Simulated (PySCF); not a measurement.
# SiH3F (SiFH3) at PBE/STO-6G

Aim: the vertical singlet–triplet gap of SiH3F (SiFH3) at PBE/STO-6G, from 2 runs. Input form: a Python script.

The calculation is run with PySCF 2.14.0.

10 further runs of the same task are left out: 1 that didn't finish, 9 set aside as unsound or not needed.

### Step 1. The molecule

The species is SiH3F (5 atoms), meant as a singlet with charge 0. SMILES: `[H][Si]([H])([H])F`. The coordinates come from a GFN2-xTB relaxation.

Bond lengths: Si1–F2 1.606 Å, Si1–H3 1.454 Å, Si1–H4 1.454 Å, Si1–H5 1.454 Å. Angles: F2–Si1–H3 105.1°, F2–Si1–H4 105.2°, F2–Si1–H5 105.1°, H3–Si1–H4 113.4°, H3–Si1–H5 113.5°, H4–Si1–H5 113.4°.

### Step 2. The energy at PBE/STO-6G

start.xyz

```xyz
5
FH3Si
Si    -0.000700     0.001210    -0.093590
F      0.010860    -0.019140     1.511980
H      1.400270     0.011030    -0.482220
H     -0.709280     1.218920    -0.453380
H     -0.701150    -1.212020    -0.482790
```

input.py

```python
# SiFH3
from pyscf import gto, dft

molecule = gto.M(
    atom='start.xyz',
    max_memory=1860,
    verbose=4,
    spin=0,
    basis='sto-6g',
)

mf = dft.RKS(molecule, xc='pbe')
mf.conv_tol = 1e-10
mf.grids.level = 5
mf.kernel()
if not mf.converged:
    mf = mf.newton().run(mf.mo_coeff, mf.mo_occ)

etot = mf.e_tot
print('Final energy', etot)
```

Run with:

```bash
$ OMP_NUM_THREADS=1 python input.py
```

What it wrote:

```text
PySCF version 2.14.0

[INPUT] num. atoms = 5
[INPUT] num. electrons = 26
[INPUT] charge = 0
[INPUT] spin (= nelec alpha-beta = 2S) = 0
[INPUT] symmetry False subgroup None
[INPUT] Mole.unit = angstrom
[INPUT] Symbol           X                Y                Z      unit          X                Y                Z       unit  Magmom
[INPUT]  1 Si    -0.000700000000   0.001210000000  -0.093590000000 AA   -0.001322808287   0.002286568611  -0.176859467998 Bohr   0.0
[INPUT]  2 F      0.010860000000  -0.019140000000   1.511980000000 AA    0.020522425713  -0.036169358024   2.857228105820 Bohr   0.0
[INPUT]  3 H      1.400270000000   0.011030000000  -0.482220000000 AA    2.646126800445   0.020843679154  -0.911263731788 Bohr   0.0
[INPUT]  4 H     -0.709280000000   1.218920000000  -0.453380000000 AA   -1.340344945632   2.303424967755  -0.856764030355 Bohr   0.0
[INPUT]  5 H     -0.701150000000  -1.212020000000  -0.482790000000 AA   -1.324981472239  -2.290385857495  -0.912340875679 Bohr   0.0

nuclear repulsion = 63.339569047753
number of shells = 11
number of NR pGTOs = 102
number of NR cGTOs = 17
basis = sto-6g
ecp = {}

******** <class 'pyscf.dft.rks.RKS'> ********
method = RKS
initial guess = minao
damping factor = 0
level_shift factor = 0
DIIS = <class 'pyscf.scf.diis.CDIIS'>
diis_start_cycle = 1
diis_space = 8
diis_damp = 0
SCF conv_tol = 1e-10
SCF conv_tol_grad = None
SCF max_cycles = 50
direct_scf = True
direct_scf_tol = 1e-13
XC library pyscf.dft.libxc version 7.0.0
    S. Lehtola, C. Steigemann, M. J.T. Oliveira, and M. A.L. Marques.,  SoftwareX 7, 1–5 (2018)
XC functionals = pbe
    J. P. Perdew, K. Burke, and M. Ernzerhof.,  Phys. Rev. Lett. 77, 3865 (1996)
    J. P. Perdew, K. Burke, and M. Ernzerhof.,  Phys. Rev. Lett. 78, 1396 (1997)
    J. P. Perdew, K. Burke, and M. Ernzerhof.,  Phys. Rev. Lett. 77, 3865 (1996)
    J. P. Perdew, K. Burke, and M. Ernzerhof.,  Phys. Rev. Lett. 78, 1396 (1997)
radial grids:
    Treutler-Ahlrichs [JCP 102, 346 (1995); DOI:10.1063/1.469408] (M4) radial grids

becke partition: Becke, JCP 88, 2547 (1988); DOI:10.1063/1.454033
pruning grids: <function nwchem_prune>
grids dens level: 5
symmetrized grids: False
atomic radii adjust function: <function treutler_atomic_radii_adjust>
small_rho_cutoff = 0
Set gradient conv threshold to 1e-05
Initial guess from minao.
tot grids = 158056
init E= -389.184867573361
  HOMO = -0.334245810652133  LUMO = 0.131467147851668  gap/eV = 12.67270
cycle= 1 E= -389.214993972853  delta_E= -0.0301  |g|= 0.415  |ddm|= 2.29
  HOMO = 0.0464882628201298  LUMO = 0.193903395439066  gap/eV = 4.01137
cycle= 2 E= -388.988918035717  delta_E= 0.226  |g|= 1.02  |ddm|= 2.19
  HOMO = -0.10323882214579  LUMO = 0.225093895030912  gap/eV = 8.93439
cycle= 3 E= -389.29287221046  delta_E= -0.304  |g|= 0.0793  |ddm|= 1.39
  HOMO = -0.100224421953905  LUMO = 0.232466734736701  gap/eV = 9.05299
cycle= 4 E= -389.294934656382  delta_E= -0.00206  |g|= 0.0244  |ddm|= 0.13
  HOMO = -0.107462550378595  LUMO = 0.230792112474724  gap/eV = 9.20438
cycle= 5 E= -389.295184279121  delta_E= -0.00025  |g|= 0.00282  |ddm|= 0.0421
  HOMO = -0.108342945201936  LUMO = 0.230812791027182  gap/eV = 9.22890
cycle= 6 E= -389.29518751454  delta_E= -3.24e-06  |g|= 1.97e-05  |ddm|= 0.00512
  HOMO = -0.108347300167214  LUMO = 0.230807107193695  gap/eV = 9.22886
cycle= 7 E= -389.295187514691  delta_E= -1.51e-10  |g|= 1.06e-06  |ddm|= 3.73e-05
  HOMO = -0.108347287779078  LUMO = 0.230807240666661  gap/eV = 9.22886
cycle= 8 E= -389.295187514691  delta_E= -3.41e-13  |g|= 1.23e-07  |ddm|= 1.86e-06
  HOMO = -0.108347295275562  LUMO = 0.230807239735196  gap/eV = 9.22886
Extra cycle  E= -389.295187514691  delta_E= 5.68e-13  |g|= 8.96e-08  |ddm|= 5.1e-07
converged SCF energy = -389.295187514691
Final energy -389.29518751469084
```

Wall time 2.8 s (1 thread of Arm Neoverse V1, shared host); peak memory 0.19 GiB.

### Step 3. The triplet

job.py

```python
from pyscf import gto, dft

mol = gto.Mole()
mol.atom = '''
Si      -0.000700       0.001210      -0.093590
F        0.010860      -0.019140       1.511980
H        1.400270       0.011030      -0.482220
H       -0.709280       1.218920      -0.453380
H       -0.701150      -1.212020      -0.482790
'''
mol.charge = 0
mol.spin = 2
mol.verbose = 3
mol.max_memory = 1860
mol.basis = 'sto-6g'
mol.build()

mf = dft.UKS(mol, xc='pbe')
mf.conv_tol = 1e-10
mf.grids.level = 5
mf.kernel()
if not mf.converged:
    mf = mf.newton().run(mf.mo_coeff, mf.mo_occ)

energy = mf.e_tot
print('E = %.10f Eh' % energy)
```

Run with:

```bash
$ OMP_NUM_THREADS=1 python job.py
```

What it wrote:

```text
WARN: HOMO 0.131467147851675 >= LUMO -0.334245810652132

WARN: HOMO 0.170225036840836 >= LUMO 0.165242325227528

WARN: HOMO 0.193543368494369 >= LUMO 0.0270357353792295

WARN: HOMO 0.22688522280851 >= LUMO -0.0925360398553579

WARN: HOMO 0.237451105289691 >= LUMO -0.135374730482305

WARN: HOMO 0.236353418991463 >= LUMO -0.153611357816406

WARN: HOMO 0.228626445296368 >= LUMO -0.168375131536118

WARN: HOMO 0.230000214882885 >= LUMO -0.168782829317347

WARN: HOMO 0.230226799780556 >= LUMO -0.170274264690245

WARN: HOMO 0.23077613094384 >= LUMO -0.168123458823244

WARN: HOMO 0.231095793344196 >= LUMO -0.167785510516763

WARN: HOMO 0.23071668632922 >= LUMO -0.168187529546676

WARN: HOMO 0.230936055073082 >= LUMO -0.168419543376983

WARN: HOMO 0.230934556421187 >= LUMO -0.168343907483124

WARN: HOMO 0.230833719608234 >= LUMO -0.168365586453885

WARN: HOMO 0.231011528318796 >= LUMO -0.168161360821602

WARN: HOMO 0.230950616631335 >= LUMO -0.168177722480678

WARN: HOMO 0.230977627432713 >= LUMO -0.167966433634583

WARN: HOMO 0.230994843878724 >= LUMO -0.16783523886602

WARN: HOMO 0.230994373032708 >= LUMO -0.167844763546131

WARN: HOMO 0.230994831466444 >= LUMO -0.167846064237946

WARN: HOMO 0.230994443878017 >= LUMO -0.167844940430357

WARN: HOMO 0.230994525132117 >= LUMO -0.167844892446571

WARN: HOMO 0.230994522330448 >= LUMO -0.167844903319672

converged SCF energy = -388.916837550935  <S^2> = 2.0011378  2S+1 = 3.0007584
E = -388.9168375509 Eh
```

Run time: 8.7 s. Hardware: 1 thread of Arm Neoverse V1, shared host; peak memory 0.2 GiB.

### Step 4. Outcome

Level: PBE/STO-6G.

| quantity | value |
| --- | --- |
| singlet: total energy | -389.29519 Eh |
| singlet: dipole moment | 0.82 D |
| singlet: HOMO energy | -2.95 eV |
| singlet: LUMO energy | 6.28 eV |
| singlet: HOMO–LUMO gap | 9.23 eV |
| triplet: total energy | -388.91684 Eh |
| triplet: dipole moment | 1.10 D |
| triplet: ⟨S²⟩ | 2.001 |
| vertical energy of the triplet above the singlet | 10.295 eV |

At this shape the triplet lies 10.30 eV (993 kJ/mol) above the singlet. In a minimal basis such a difference can be off by several eV, whatever the method. Mulliken charges (singlet) run from -0.25 on F2 to +0.64 on Si1.
